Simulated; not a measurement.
SrO: computed property card

SrO:
```yaml
crystal:
  lattice:
    - [0.00000, 2.57673, 2.57673]
    - [2.57673, 0.00000, 2.57673]
    - [2.57673, 2.57673, 0.00000]
  atoms:
    - { symbol: Sr, position: [0.00000, 0.00000, 0.00000] }
    - { symbol: O, position: [0.50000, 0.50000, 0.50000] }
```

Space group Fm-3m (No. 225), rock salt; conventional cell a = 5.1535 Å, b = 5.1535 Å, c = 5.1535 Å, α = 90.00°, β = 90.00°, γ = 90.00°.

Method: HSE06 (plane waves, PAW). The cell and atoms are relaxed at this level. Other levels are named where they apply.

Cell and energy:

```yaml
volume_per_atom: 17.11 Å³
density: 5.03 g/cm³
```

Electronic structure:

```yaml
band_gap: 4.79 eV (indirect)
valence_band_maximum: at Γ
conduction_band_minimum: at X (3 equivalent valleys)
smallest_direct_gap_on_the_standard_path: 4.89 eV
Gap with spin–orbit coupling: 4.77 eV (at the special points and the edges found without it)
```

Mechanics:

```yaml
Bulk modulus (Birch–Murnaghan fit): 92.5 GPa
Pressure derivative B′: 4.5
```

Charges:

```yaml
bader_charges: Sr +1.54, O -1.54 e
```

Measured values beside these (the calculation is for a static lattice, so differences also hold thermal and zero-point effects unless the basis says static lattice):

```tsv
quantity	measured	HSE06	basis and source
a (Å)	5.160	5.153	room temperature; 300 K; as given in Juan A. Santana, Jaron T. Krogel, Paul R. C. Kent et al., The Journal of Chemical Physics (2016), arXiv:1608.06321
B₀ (GPa)	91.0	92.5	room temperature; 300 K; as given in Juan A. Santana, Jaron T. Krogel, Paul R. C. Kent et al., The Journal of Chemical Physics (2016), arXiv:1608.06321
```

The cell was relaxed with HSE06 under the symmetry of its start. The hybrid was solved on a coarse mesh, the path and, where they were found, the r²SCAN edge points; its band edges are the extreme levels among these. Spin–orbit coupling is left out wherever it is not named.

Potentials: the later of the program's two PAW sets.
